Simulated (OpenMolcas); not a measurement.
# P2 (diphosphorus) at PBE0/def2-SVP

Aim: an optimisation with harmonic vibrations of P2 (diphosphorus). 

Program for the calculation: OpenMolcas 26.06.

**What was measured.**

From Huber and Herzberg, Constants of Diatomic Molecules, for the gas: harmonic wavenumber 780.77 cm⁻¹.

The results are compared with them further down.

**1. The structure to begin with**

P2 has 2 atoms, charge 0, and is taken as a singlet. As SMILES, `P#P`. Geometry: the measured bond length. The run starts from this shape.

Bond lengths: P1–P2 1.893 Å.

**2. An optimisation with harmonic vibrations at PBE0/def2-SVP**

input.xyz

```xyz
2

P      0.000000     0.000000     0.000000
P      0.000000     0.000000     1.893400
```

run.inp

```
* P2 Kohn-Sham DFT
>>> EXPORT MOLCAS_PRINT=2

&GATEWAY
  BasLib
  $CurrDir
  Coord
  input.xyz
  Basis
  def2-SVP
  Group
  NoSym
>>> EXPORT MOLCAS_MAXITER=50
>>> Do While

&SEWARD

&SCF
  KSDFT
  PBE0
  PrOrbitals
  0

&SLAPAF
>>> EndDo
>>> COPY $Project.Opt.xyz $CurrDir/final.xyz
>>> COPY $Project.slapaf.h5 $CurrDir/final.slapaf.h5

&MCKINLEY
```

The basis set def2-SVP is read from a file made from the Basis Set Exchange's data (not shown).

Run with:

```bash
$ export MOLCAS_MEM=1860
$ pymolcas run.inp > run.log
```

The program printed:

```text
--- Start Module: gateway ---

                                              &GATEWAY

                       available to each process: 1.9 GB of memory, 1 thread

 Basis Set     1 Label: P.DEF2-SVP
 Basis set is read from library:.
 basistype.tbl is not found

++    Symmetry information:
      ---------------------

                    Character Table for C1

                             E
                    a        1  x, y, xy, Rz, z, xz, Ry, yz, Rx, I
--

++    Basis set information:
      ----------------------

      Basis set label: P.DEF2-SVP.........

      Electronic valence basis set:
      ------------------
      Associated Effective Charge  15.000000 au
      Associated Actual Charge     15.000000 au
      Nuclear Model: Point charge

      Shell  nPrim  nBasis  Cartesian Spherical Contaminant
         s      10       4        X
         p       7       3        X
         d       1       1                 X
--

++    Molecular structure info:
      -------------------------

                    ************************************************
                    **** Cartesian Coordinates / bohr, angstrom ****
                    ************************************************

     Center  Label                x              y              z                     x              y              z
        1      P1               0.000000       0.000000       0.000000              0.000000       0.000000       0.000000
        2      P2               0.000000       0.000000       3.578007              0.000000       0.000000       1.893400
--

            Nuclear Potential Energy             62.88416202 au

--- Stop Module: gateway /rc=_RC_ALL_IS_WELL_ ---

>>> EXPORT MOLCAS_MAXITER = 50

--- Start Module: seward ---

                                              &SEWARD

                       available to each process: 1.9 GB of memory, 1 thread

               SEWARD will generate:
                  Multipole Moment integrals up to order  2
                  Kinetic Energy integrals
                  Nuclear Attraction integrals (point charge)
                  One-Electron Hamiltonian integrals
                  Velocity integrals
                  Orbital angular momentum around (  0.0000   0.0000   1.7890 )
                  Velocity quadrupole around (  0.0000   0.0000   1.7890 )
                  Two-Electron Repulsion integrals

                   Integrals are discarded if absolute value <: 1.00E-14
                   Integral cutoff threshold is set to       <: 1.00E-16

            Nuclear Potential Energy             62.88416202 au

      Basis set specifications :
      Symmetry species         a
      Basis functions           36

--- Stop Module: seward /rc=_RC_ALL_IS_WELL_ ---
--- Module seward spent 1 second ---

--- Start Module: scf ---

                                                &SCF

                       available to each process: 1.9 GB of memory, 1 thread

 ###############################################################################
 ###     Minimized-density-differences option turned off!                    ###
 ###############################################################################
++    Input section:
      --------------

      Header of the integral files:

      Cartesian coordinates in angstrom:
      -----------------------------------------------------
      No.  Label        X            Y            Z
      -----------------------------------------------------
       1   P1         0.00000000   0.00000000   0.00000000
       2   P2         0.00000000   0.00000000   1.89340000
      -----------------------------------------------------
      Nuclear repulsion energy =   62.88416202
--

++    Orbital specifications:
      -----------------------

      Symmetry species               1
                                     a
      Frozen orbitals                0
      Occupied orbitals             15
      Secondary orbitals            21
      Deleted orbitals               0
      Total number of orbitals      36
      Number of basis functions     36
--

      Molecular charge                           0.000

      Numerical integration parameters
      --------------------------------
      Radial quadrature type:                         MHL
      Size of radial grid:                            75
      Lebedev angular grid:                           29
      Angular grid pruned with the crowding factor:  3.00E+00
                                 and fading factor:  6.00E+00
      Screening threshold for integral computation:   1.00E-11
      Radial quadrature accuracy:                     1.00E-25
      Maximum batch size:                             128
      AO values are stored on disk
      The same grid will be used for all iterations.

      DFT functional specifications
      -----------------------------
      Using Libxc version: 6.2.2
      Please cite the following reference:
      S. Lehtola, C. Steigemann, M. J.T. Oliveira, and M. A.L. Marques.,  SoftwareX 7, 1–5 (2018) doi:10.1016/j.softx.2017.11.002

      * PBEH (PBE0)

++    Optimization specifications:
      ----------------------------

[... 20 lines left out ...]
++ Convergence information
                                   PBE0       iterations: Energy and convergence statistics
[... 12 lines left out ...]
       Convergence after   8 Iterations
[... 3 lines left out ...]
 *                                             SCF/KS-DFT Program, Final results                                             *
 *                                                       Final Results                                                       *
[... 36 lines left out ...]
      Dipole Moment (debye):
[... 77 lines left out ...]
 Convergence test a la Schlegel.
 Convergence criterion on gradient/para.<=: 3.0E-04
 Convergence criterion on step/parameter<=: 3.0E-04
 Convergence criterion on energy change <=: 0.0E+00
[... 17 lines left out ...]
  force constant weighted redundant internal coordinates.
[... 16 lines left out ...]
Iter      Energy       Change     Norm      Max    Element    Max     Element     Final Energy Update Update   Index
[... 4 lines left out ...]
       +  Value      Threshold Converged? +  Value      Threshold Converged? +
[... 6 lines left out ...]
 Convergence not reached yet!
[... 63 lines left out ...]
Iter      Energy       Change     Norm      Max    Element    Max     Element     Final Energy Update Update   Index
[... 5 lines left out ...]
       +  Value      Threshold Converged? +  Value      Threshold Converged? +
[... 6 lines left out ...]
 Convergence not reached yet!
[... 48 lines left out ...]
Iter      Energy       Change     Norm      Max    Element    Max     Element     Final Energy Update Update   Index
[... 6 lines left out ...]
       +  Value      Threshold Converged? +  Value      Threshold Converged? +
[... 6 lines left out ...]
 Geometry is converged in   3 iterations to a Minimum Structure
[... 7 lines left out ...]
  Geometrical information of the final structure
[... 2 lines left out ...]
  NOTE: on convergence the final predicted structure will be printed here.
[... 3 lines left out ...]
 * Nuclear coordinates of the final structure / bohr     *
[... 6 lines left out ...]
 * Nuclear coordinates of the final structure / angstrom *
[... 65 lines left out ...]
      Nuclear repulsion energy =   62.96400407
[... 60 lines left out ...]
++ Convergence information
                                   PBE0       iterations: Energy and convergence statistics
[... 7 lines left out ...]
       Convergence after   3 Iterations
[... 3 lines left out ...]
 *                                             SCF/KS-DFT Program, Final results                                             *
 *                                                       Final Results                                                       *
[... 36 lines left out ...]
      Dipole Moment (debye):
[... 16 lines left out ...]
>>> COPY run.Opt.xyz final.xyz
[... 1 line left out ...]
>>> COPY run.slapaf.h5 final.slapaf.h5
[... 19 lines left out ...]
 Convergence test a la Schlegel.
 Convergence criterion on gradient/para.<=: 3.0E-04
 Convergence criterion on step/parameter<=: 3.0E-04
 Convergence criterion on energy change <=: 0.0E+00
[... 19 lines left out ...]
  force constant weighted redundant internal coordinates.
[... 116 lines left out ...]
 Thermal contributions to INTERNAL ENERGY:
[... 27 lines left out ...]
 Thermal contributions to INTERNAL ENERGY:
[... 6 lines left out ...]
 Thermal contributions to
 ENTHALPY             1.891 kcal/mol      0.003013 au.
 GIBBS FREE ENERGY   -2.536 kcal/mol     -0.004041 au.

 Sum of energy and thermal contributions
 INTERNAL ENERGY                       -682.212083 au.
 ENTHALPY                              -682.211767 au.
 GIBBS FREE ENERGY                     -682.218821 au.
 -----------------------------------------------------

 *****************************************************
 Temperature =   273.15 kelvin, Pressure =   1.00 atm
 -----------------------------------------------------
 Molecular Partition Function and Molar Entropy:
                        q/V (M**-3)    S(kcal/mol*K)
 Electronic            1.000000E+00        0.000
 Translational         1.308091E+28       37.855
 Rotational            3.118371E+02       13.399
 Vibrational           1.119186E-01        0.133
 TOTAL                 4.565289E+29       51.387

 Thermal contributions to INTERNAL ENERGY:
 Electronic           0.000 kcal/mol      0.000000 au.
 Translational        0.814 kcal/mol      0.001298 au.
 Rotational           0.543 kcal/mol      0.000865 au.
 Vibrational          1.225 kcal/mol      0.001952 au.
 TOTAL                2.582 kcal/mol      0.004115 au.

 Thermal contributions to
 ENTHALPY             3.125 kcal/mol      0.004980 au.
 GIBBS FREE ENERGY  -10.912 kcal/mol     -0.017389 au.

 Sum of energy and thermal contributions
 INTERNAL ENERGY                       -682.210665 au.
 ENTHALPY                              -682.209800 au.
 GIBBS FREE ENERGY                     -682.232169 au.
 -----------------------------------------------------

 *****************************************************
 Temperature =   298.15 kelvin, Pressure =   1.00 atm
 -----------------------------------------------------
 Molecular Partition Function and Molar Entropy:
                        q/V (M**-3)    S(kcal/mol*K)
 Electronic            1.000000E+00        0.000
 Translational         1.491724E+28       38.291
 Rotational            3.403780E+02       13.573
 Vibrational           1.353653E-01        0.180
 TOTAL                 6.873172E+29       52.043

 Thermal contributions to INTERNAL ENERGY:
 Electronic           0.000 kcal/mol      0.000000 au.
 Translational        0.889 kcal/mol      0.001416 au.
 Rotational           0.592 kcal/mol      0.000944 au.
 Vibrational          1.238 kcal/mol      0.001974 au.
 TOTAL                2.720 kcal/mol      0.004334 au.

 Thermal contributions to
 ENTHALPY             3.312 kcal/mol      0.005278 au.
 GIBBS FREE ENERGY  -12.204 kcal/mol     -0.019449 au.

 Sum of energy and thermal contributions
 INTERNAL ENERGY                       -682.210446 au.
 ENTHALPY                              -682.209502 au.
 GIBBS FREE ENERGY                     -682.234229 au.
 -----------------------------------------------------

 *****************************************************
 Temperature =   323.15 kelvin, Pressure =   1.00 atm
 -----------------------------------------------------
 Molecular Partition Function and Molar Entropy:
                        q/V (M**-3)    S(kcal/mol*K)
 Electronic            1.000000E+00        0.000
 Translational         1.683226E+28       38.691
 Rotational            3.689188E+02       13.733
 Vibrational           1.592832E-01        0.232
 TOTAL                 9.891070E+29       52.655

 Thermal contributions to INTERNAL ENERGY:
 Electronic           0.000 kcal/mol      0.000000 au.
 Translational        0.963 kcal/mol      0.001535 au.
 Rotational           0.642 kcal/mol      0.001023 au.
 Vibrational          1.255 kcal/mol      0.001999 au.
 TOTAL                2.860 kcal/mol      0.004558 au.

 Thermal contributions to
 ENTHALPY             3.502 kcal/mol      0.005581 au.
 GIBBS FREE ENERGY  -13.513 kcal/mol     -0.021535 au.

 Sum of energy and thermal contributions
 INTERNAL ENERGY                       -682.210222 au.
 ENTHALPY                              -682.209199 au.
 GIBBS FREE ENERGY                     -682.236315 au.
 -----------------------------------------------------

 *****************************************************
 Temperature =   373.15 kelvin, Pressure =   1.00 atm
 -----------------------------------------------------
 Molecular Partition Function and Molar Entropy:
                        q/V (M**-3)    S(kcal/mol*K)
 Electronic            1.000000E+00        0.000
 Translational         2.088629E+28       39.405
 Rotational            4.260005E+02       14.019
 Vibrational           2.077349E-01        0.346
 TOTAL                 1.848336E+30       53.770

 Thermal contributions to INTERNAL ENERGY:
 Electronic           0.000 kcal/mol      0.000000 au.
 Translational        1.112 kcal/mol      0.001773 au.
 Rotational           0.742 kcal/mol      0.001182 au.
 Vibrational          1.294 kcal/mol      0.002063 au.
 TOTAL                3.148 kcal/mol      0.005017 au.

 Thermal contributions to
 ENTHALPY             3.890 kcal/mol      0.006199 au.
 GIBBS FREE ENERGY  -16.174 kcal/mol     -0.025776 au.

 Sum of energy and thermal contributions
 INTERNAL ENERGY                       -682.209763 au.
 ENTHALPY                              -682.208581 au.
 GIBBS FREE ENERGY                     -682.240556 au.
 -----------------------------------------------------

 *****************************************************
 Temperature =   473.15 kelvin, Pressure =   1.00 atm
 -----------------------------------------------------
 Molecular Partition Function and Molar Entropy:
                        q/V (M**-3)    S(kcal/mol*K)
 Electronic            1.000000E+00        0.000
 Translational         2.982184E+28       40.585
 Rotational            5.401638E+02       14.490
 Vibrational           3.043843E-01        0.594
 TOTAL                 4.903230E+30       55.669

 Thermal contributions to INTERNAL ENERGY:
 Electronic           0.000 kcal/mol      0.000000 au.
 Translational        1.410 kcal/mol      0.002248 au.
 Rotational           0.940 kcal/mol      0.001498 au.
 Vibrational          1.399 kcal/mol      0.002230 au.
 TOTAL                3.750 kcal/mol      0.005976 au.

 Thermal contributions to
 ENTHALPY             4.690 kcal/mol      0.007475 au.
 GIBBS FREE ENERGY  -21.650 kcal/mol     -0.034501 au.

 Sum of energy and thermal contributions
 INTERNAL ENERGY                       -682.208804 au.
 ENTHALPY                              -682.207305 au.
 GIBBS FREE ENERGY                     -682.249281 au.
 -----------------------------------------------------
--

++    Isotopic shifts:
      ----------------

 ****************************************
 * Isotope shifted frequencies in cm-1  *
 ****************************************

  Single substitutions:
  -----------------------

  Full substitutions:
  -----------------------

--

++ Principal components of the normal modes
   ----------------------------------------

   (Only contributions larger than 0.50 times the maximum are printed)

      Mode      1
        Frequency:          836.20 cm-1
      ---------------------------------
        Bond P2 P1               1.0000
      ---------------------------------
--

--- Stop Module: slapaf /rc=_RC_ALL_IS_WELL_ ---

>>> END DO

>>> EXPORT MOLCAS_TRAP = UNKNOWN_VARIABLE

>>> EXPORT MOLCAS_MAXITER = 50

.##################.
.# Happy landing! #.
.##################.

    Timing: Wall=14.99 User=11.90 System=2.66
```

Run time: 16 s. Hardware: 1 thread of Intel Xeon Platinum 8259CL at 2.50GHz (Skylake/Cascade Lake), shared host; peak memory 0.38 GiB.

**3. Results**

At PBE0/def2-SVP:

| quantity | value |
| --- | --- |
| total energy | -682.21480 Eh |
| dipole moment | 0.00 D |
| HOMO energy | -8.11 eV |
| LUMO energy | -2.44 eV |
| HOMO–LUMO gap | 5.66 eV |
| harmonic wavenumber | 836 cm⁻¹ |
| zero-point energy | 5.0 kJ/mol |
| ideal-gas entropy at 298.15 K and 1 atm (symmetry number 2 as used) | 52.0 cal/(mol K) |

At the final geometry: Bond lengths: P1–P2 1.891 Å. The one mode is real, so the shape is a minimum at this level. The measured harmonic wavenumber is 781 cm⁻¹ (Huber and Herzberg, Constants of Diatomic Molecules); the computed value is 55 cm⁻¹ (7 %) too high.
